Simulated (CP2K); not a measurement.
# PF3 (phosphorus trifluoride) at PBE/6-311+G(d,p)

Wanted: a single-point energy of PF3 (phosphorus trifluoride). 

The results are computed with CP2K 2026.2.

2 further runs of the same task are left out: 2 that didn't finish.

**The experiment to reproduce.**

NIST CCCBDB quotes, for the gas: dipole moment 1.03 D.

How close the calculation comes is told below.

### Step 1. The molecule

The species is PF3 (4 atoms), meant as a singlet with charge 0. As SMILES, `FP(F)F`. Geometry: relaxed at PBE0-D4/def2-TZVP.

Bond lengths: F1–P2 1.572 Å, P2–F3 1.572 Å, P2–F4 1.572 Å. Angles: F1–P2–F3 97.6°, F1–P2–F4 97.6°, F3–P2–F4 97.6°.

### Step 2. A single-point energy at PBE/6-311+G(d,p)

The input, molecule.xyz:

```xyz
4

F      0.834400    -0.663200     0.874500
P     -0.297500     0.314600     0.392300
F     -1.061900    -0.696500    -0.536900
F      0.525000     1.045200    -0.730000
```

The input, calc.inp:

```
&GLOBAL
  PROJECT calc
  RUN_TYPE ENERGY
  PRINT_LEVEL MEDIUM
&END GLOBAL

&FORCE_EVAL
  METHOD Quickstep
  &DFT
    BASIS_SET_FILE_NAME ./6_311pgss.basis
    POTENTIAL_FILE_NAME POTENTIAL
    &QS
      METHOD GAPW
      EPS_DEFAULT 1.0E-10
    &END QS
    &MGRID
      CUTOFF 280
      REL_CUTOFF 50
      NGRIDS 4
    &END MGRID
    # no periodic images
    &POISSON
      PERIODIC NONE
      POISSON_SOLVER WAVELET
    &END POISSON
    # SCF settings
    &SCF
      SCF_GUESS ATOMIC
      EPS_SCF 1.0E-07
      MAX_SCF 100
      ADDED_MOS 10
      &DIAGONALIZATION
        ALGORITHM STANDARD
      &END DIAGONALIZATION
      &MIXING
        METHOD DIRECT_P_MIXING
        ALPHA 0.4
      &END MIXING
    &END SCF
    # functional
    &XC
      &XC_FUNCTIONAL
        &GGA_X_PBE
        &END GGA_X_PBE
        &GGA_C_PBE
        &END GGA_C_PBE
      &END XC_FUNCTIONAL
    &END XC
    # extra output
    &PRINT
      &MOMENTS
        PERIODIC F
        REFERENCE COM
        MAX_MOMENT 1
      &END MOMENTS
      &MO ON
        ENERGIES T
        OCCUPATION_NUMBERS T
        NDIGITS 6
        &EACH
          QS_SCF 0
        &END EACH
        ADD_LAST NUMERIC
      &END MO
      &LOWDIN ON
      &END LOWDIN
      &HIRSHFELD OFF
      &END HIRSHFELD
    &END PRINT
  &END DFT
  &SUBSYS
    &CELL
      ABC 13.5 13.5 13.5
      PERIODIC NONE
    &END CELL
    &TOPOLOGY
      COORD_FILE_NAME molecule.xyz
      COORD_FILE_FORMAT XYZ
      &CENTER_COORDINATES
      &END CENTER_COORDINATES
    &END TOPOLOGY
    &KIND F
      BASIS_SET 6-311pGss
      POTENTIAL ALL
      LEBEDEV_GRID 194
      RADIAL_GRID 100
    &END KIND
    &KIND P
      BASIS_SET 6-311pGss
      POTENTIAL ALL
      LEBEDEV_GRID 194
      RADIAL_GRID 100
    &END KIND
  &END SUBSYS
&END FORCE_EVAL
```

Run with:

```bash
$ OMP_NUM_THREADS=1 cp2k.psmp -i calc.inp -o calc.out
```

What it wrote:

```text
CP2K| version string:                                       CP2K version 2026.2
 CP2K| Input file name                                                  calc.inp

 GLOBAL| Basis set file name                                   ./6_311pgss.basis
 GLOBAL| Potential file name                                           POTENTIAL
 GLOBAL| Coordinate file name                                       molecule.xyz
 GLOBAL| Method name                                                        CP2K
 GLOBAL| Project name                                                       calc
 GLOBAL| Run type                                                         ENERGY
 GLOBAL| FFT library                                                       FFTW3
 GLOBAL| Diagonalization library                                       ScaLAPACK
 GLOBAL| Global print level                                               MEDIUM
 GLOBAL| Total number of message passing processes                             1
 GLOBAL| Number of threads for this process                                    1
 GLOBAL| CPU model name                                                  UNKNOWN

 CELL| Volume [angstrom^3]:                                          2460.375000
 CELL| Vector a [angstrom]:      13.500     0.000     0.000   |a| =    13.500000
 CELL| Vector b [angstrom]:       0.000    13.500     0.000   |b| =    13.500000
 CELL| Vector c [angstrom]:       0.000     0.000    13.500   |c| =    13.500000
 CELL| Angle (b,c), alpha [degree]:                                    90.000000
 CELL| Angle (a,c), beta  [degree]:                                    90.000000
 CELL| Angle (a,b), gamma [degree]:                                    90.000000
 CELL| Numerically orthorhombic:                                             YES
 CELL| Periodicity                                                          NONE

 GENERATE|  Preliminary Number of Bonds generated:                             0
 GENERATE|  Achieved consistency in connectivity generation.

 DFT| Spin restricted Kohn-Sham (RKS) calculation                            RKS
 DFT| Multiplicity                                                             1
 DFT| Number of spin states                                                    1
 DFT| Charge                                                                   0
 DFT| Self-interaction correction (SIC)                                       NO
 DFT| Cutoffs: density                                              1.000000E-10
 DFT|          gradient                                             1.000000E-10
 DFT|          tau                                                  1.000000E-10
 DFT|          cutoff_smoothing_range                               0.000000E+00
 DFT| XC density smoothing                                                  NONE
 DFT| XC derivatives                                                          PW

 FUNCTIONAL| GGA_X_PBE:
 FUNCTIONAL| {scale=1.000, spin-unpolarized}
 FUNCTIONAL| GGA_C_PBE:
 FUNCTIONAL| {scale=1.000, spin-unpolarized}

 QS| Method:                                                                GAPW
 QS| Density plane wave grid type                        NON-SPHERICAL FULLSPACE
 QS| Number of grid levels:                                                    4
 QS| Density cutoff [a.u.]:                                                140.0
 QS| Multi grid cutoff [a.u.]: 1) grid level                               140.0
 QS|                           2) grid level                                46.7
 QS|                           3) grid level                                15.6
 QS|                           4) grid level                                 5.2
 QS| Grid level progression factor:                                          3.0
 QS| Relative density cutoff [a.u.]:                                        25.0
 QS| Interaction thresholds: eps_pgf_orb:                                1.0E-05
 QS|                         eps_filter_matrix:                          0.0E+00
 QS|                         eps_core_charge:                            1.0E-12
 QS|                         eps_rho_gspace:                             1.0E-10
 QS|                         eps_rho_rspace:                             1.0E-10
 QS|                         eps_gvg_rspace:                             1.0E-05
 QS|                         eps_ppl:                                    1.0E-02
 QS|                         eps_ppnl:                                   1.0E-07
 QS| GAPW|      One center basis from orbital basis primitives
 QS| GAPW|                   eps_fit:                                    1.0E-04
 QS| GAPW|                   eps_iso:                                    1.0E-12
 QS| GAPW|                   eps_svd:                                    1.0E-08
 QS| GAPW|                   eps_cpc:                                    1.0E-10
 QS| GAPW|   atom-r-grid: quadrature:                                     GC_LOG
 QS| GAPW|      atom-s-grid:  max l :                                          4
 QS| GAPW|      max_l_rho0 :                                                   2

 ATOMIC KIND INFORMATION

  1. Atomic kind: F                                     Number of atoms:       3

     Orbital Basis Set                                                 6-311pGss

       Number of orbital shell sets:                                           6
[... 132 lines left out ...]
 Number of orbital functions:                                                 96
 Number of independent orbital functions:                                     96

 SCF WAVEFUNCTION OPTIMIZATION

  Step     Update method      Time    Convergence         Total energy    Change
  ------------------------------------------------------------------------------
     1 P_Mix/Diag. 0.40E+00    3.3     1.12616383      -641.1893827480 -6.41E+02
     2 P_Mix/Diag. 0.40E+00    2.8     0.59056815      -640.9668137513  2.23E-01
     3 P_Mix/Diag. 0.40E+00    2.8     0.39793320      -640.8346874213  1.32E-01
     4 P_Mix/Diag. 0.40E+00    2.8     0.24702361      -640.7551309669  7.96E-02
     5 P_Mix/Diag. 0.40E+00    2.8     0.15546928      -640.7073078905  4.78E-02
     6 P_Mix/Diag. 0.40E+00    2.8     0.09629881      -640.6785909256  2.87E-02
     7 DIIS/Diag.  0.85E-03    2.8     0.06119531      -640.6613548788  1.72E-02
     8 DIIS/Diag.  0.10E-03    2.8     0.00014481      -640.6354961942  2.59E-02
     9 DIIS/Diag.  0.66E-04    2.8     0.00005338      -640.6354961992 -5.06E-09
    10 DIIS/Diag.  0.11E-04    2.7     0.00001128      -640.6354962005 -1.30E-09
    11 DIIS/Diag.  0.77E-05    2.8     0.00000159      -640.6354962006 -5.00E-11
    12 DIIS/Diag.  0.26E-05    2.8     0.00000063      -640.6354962006 -1.33E-11
    13 DIIS/Diag.  0.55E-06    2.8     0.00000018      -640.6354962006 -2.05E-12
    14 DIIS/Diag.  0.37E-06    2.8     0.00000014      -640.6354962006  7.96E-13
    15 DIIS/Diag.  0.41E-07    2.8     0.00000004      -640.6354962006 -3.41E-13

  *** SCF run converged in    15 steps ***

  Electronic density on regular grids:        -27.1707637104       14.8292362896
  Core density on regular grids:               42.0000000000        0.0000000000
  Hard and soft densities (Lebedev):          -62.0139831083      -47.1847475371
  Total Rho_soft + Rho1_hard - Rho1_soft      -41.9999992816
  Total charge density (r-space):               0.0000007184
  Total Rho_soft + Rho0_soft (g-space):         0.0000004541

  Overlap energy of the core charge distribution:               0.00000010096508
  Self energy of the core charge distribution:               -461.29790893607498
  Core Hamiltonian energy:                                   -207.40416536343687
  Hartree energy:                                              63.16374282174286
  Exchange-correlation energy:                                -16.31315829148206

  GAPW| Exc from hard and soft atomic rho1:                   -37.98015157013290
  GAPW| local Eh = 1 center integrals:                         19.19614503784183

  Total energy:                                              -640.63549620057711

 MO| EIGENVALUES AND OCCUPATION NUMBERS
 MO|
 MO|  Index      Eigenvalue [a.u.]        Eigenvalue [eV]             Occupation
 MO|      1             -76.451812           -2080.359611               2.000000
 MO|      2             -24.300348            -661.246102               2.000000
 MO|      3             -24.300343            -661.245948               2.000000
[... 27 lines of this table left out ...]
 MO|     31               0.185437               5.045996               0.000000
 MO| Sum:                                                              42.000000
 MO| E(Fermi):           -0.295572 a.u.         -8.042932 eV
 MO| Band gap:            0.241433 a.u.          6.569729 eV

 !-----------------------------------------------------------------------------!
                     Mulliken Population Analysis

 #  Atom  Element  Kind  Atomic population                           Net charge
       1     F        1          9.179920                             -0.179920
       2     P        2         14.460170                              0.539830
       3     F        1          9.179984                             -0.179984
       4     F        1          9.179927                             -0.179927
 # Total charge                             42.000000                 -0.000000

 !-----------------------------------------------------------------------------!

 LOWDIN POPULATION ANALYSIS

 #  Atom  Element  Kind  Atomic population                           Net charge
       1     F        1          9.400230                             -0.400230
       2     P        2         13.799255                              1.200745
       3     F        1          9.400276                             -0.400276
       4     F        1          9.400239                             -0.400239
 # Total charge                             42.000000                  0.000000

 ELECTRIC/MAGNETIC MOMENTS
  Reference Point [Bohr]             12.89407543     12.50714977     12.71999763
  Charges
    Electronic=    -42.00000000    Core=    42.00000000    Total=     0.00000000
  Dipoles are based on the traditional operator.
  Dipole moment [Debye]
    X= -0.6013439E+00 Y=  0.6362683E+00 Z=  0.7935868E+00  Total=      1.1816225

 ENERGY| Total FORCE_EVAL ( QS ) energy [hartree]           -640.635496200577109

 MEMORY| Estimated peak process memory [MiB]                                 909

 -------------------------------------------------------------------------------
 ----                             MULTIGRID INFO                            ----
 -------------------------------------------------------------------------------
 count for grid        1:         104902          cutoff [a.u.]          140.00
 count for grid        2:           5654          cutoff [a.u.]           46.67
 count for grid        3:           4544          cutoff [a.u.]           15.56
 count for grid        4:           2948          cutoff [a.u.]            5.19
 total gridlevel count  :         118048

 -------------------------------------------------------------------------------
 -                                                                             -
 -                                T I M I N G                                  -
 -                                                                             -
 -------------------------------------------------------------------------------
 SUBROUTINE                       CALLS  ASD         SELF TIME        TOTAL TIME
                                MAXIMUM       AVERAGE  MAXIMUM  AVERAGE  MAXIMUM
 CP2K                                 1  1.0    0.081    0.081   43.485   43.485
 qs_energies                          1  2.0    0.000    0.000   42.756   42.756
 scf_env_do_scf                       1  3.0    0.000    0.000   42.409   42.409
 scf_env_do_scf_inner_loop           15  4.0    0.001    0.001   42.409   42.409
 qs_ks_update_qs_env                 15  5.0    0.000    0.000   38.534   38.534
 rebuild_ks_matrix                   15  6.0    0.000    0.000   38.533   38.533
 qs_ks_build_kohn_sham_matrix        15  7.0    0.002    0.002   38.533   38.533
 fft_wrap_pw1pw2                    305 10.1    0.006    0.006   23.169   23.169
 fft_wrap_pw1pw2_140                212 11.4    2.357    2.357   22.655   22.655
 qs_vxc_create                       15  8.0    0.000    0.000   18.642   18.642
 xc_vxc_pw_create                    15  9.0    0.178    0.178   18.641   18.641
 fft3d_s                            306 12.1   12.375   12.375   12.383   12.383
 xc_rho_set_and_dset_create          15 10.0    0.216    0.216   10.915   10.915
 xc_pw_derive                        90 11.0    0.001    0.001   10.247   10.247
 pw_poisson_solve                    15  8.0    0.582    0.582   10.031   10.031
 -------------------------------------------------------------------------------

 -------------------------------------------------------------------------------
```

Wall time 44 s (1 thread of Arm Neoverse V1, shared host); peak memory 0.97 GiB.

### Step 3. Results

At PBE/6-311+G**:

```
     quantity          value
 total energy  -640.63550 Eh
dipole moment         1.18 D
  HOMO energy       -8.04 eV
  LUMO energy       -1.47 eV
HOMO–LUMO gap        6.57 eV
```

What this shows: Experiment gives 1.03 D for the dipole moment (NIST CCCBDB), so the computed value is 0.15 D (15 %) too high.
